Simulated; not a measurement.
P:
Space group Cmce (No. 64); a = 3.3179 Å, b = 10.3036 Å, c = 4.1936 Å, α = 90.00°, β = 90.00°, γ = 90.00°

| atom | site | symmetry | x | y | z |
|---|---|---|---|---|---|
| P | 8f | m.. | 0.0000 | 0.3948 | 0.4272 |
(The calculation used a cell of 4 atoms; values per cell refer to that cell.)

Relaxed with PBEsol.

Question: Which orbitals make up the states near the Fermi level in PBEsol in a plane-wave PAW code?

Answer: Within 0.5 eV of the Fermi level: P 3p 79 %, P 3s 14 %, outside the projected shells 7 %. Projections are on Löwdin-orthogonalised atomic valence shells; empty p or d shells of many metals are not among them.

Question: Tabulate the density of states.

Answer: States/eV per cell of 4 atoms, in 0.25 eV bins, energy from the Fermi level.

```
E (eV)  total  P 3p  P 3s
------  -----  ----  ----
-7.85    0.50  0.25  0.25
-7.60    0.47  0.24  0.22
-7.35    0.47  0.27  0.20
-7.10    0.92  0.72  0.19
-6.85    1.12  0.95  0.16
-6.60    1.28  1.13  0.14
-6.35    1.54  1.36  0.16
-6.10    1.60  1.39  0.19
-5.85    2.04  1.77  0.24
-5.60    2.53  2.21  0.29
-5.35    2.45  2.09  0.32
-5.10    1.99  1.67  0.28
-4.85    1.67  1.38  0.26
-4.60    1.69  1.39  0.27
-4.35    1.91  1.64  0.23
-4.10    2.17  1.91  0.22
-3.85    2.04  1.78  0.22
-3.60    2.29  2.01  0.23
-3.35    2.63  2.30  0.27
-3.10    2.08  1.82  0.20
-2.85    1.99  1.72  0.20
-2.60    2.16  1.84  0.25
-2.35    2.01  1.68  0.26
-2.10    2.13  1.73  0.33
-1.85    2.39  1.93  0.39
-1.60    2.09  1.69  0.33
-1.35    1.73  1.41  0.26
-1.10    1.28  1.05  0.18
-0.85    0.78  0.64  0.11
-0.60    0.71  0.58  0.10
-0.35    0.43  0.35  0.06
-0.10    0.10  0.09  0.01
0.15     0.22  0.18  0.03
0.40     0.84  0.64  0.12
0.65     1.25  0.90  0.21
0.90     1.51  1.06  0.23
1.15     1.85  1.29  0.27
1.40     2.30  1.59  0.35
1.65     3.04  2.10  0.42
1.90     2.96  2.11  0.35
2.15     3.15  2.28  0.34
2.40     3.19  2.35  0.29
2.65     2.87  2.10  0.24
2.90     2.73  2.03  0.20
3.15     2.28  1.67  0.17
3.40     2.59  1.84  0.19
3.65     2.73  1.90  0.18
3.90     2.41  1.63  0.16
4.15     2.22  1.48  0.15
4.40     2.07  1.31  0.13
4.65     2.14  1.23  0.12
```

The cell was relaxed with PBEsol under the symmetry of its start. A crystal of weakly bound layers computed without a dispersion correction: the cell and the soft elastic constants depend strongly on that. The measured gap is 0.35 eV (temperature not stated; as given in arXiv:1807.05623), which this level misses.

Potentials: the later of the program's two PAW sets.
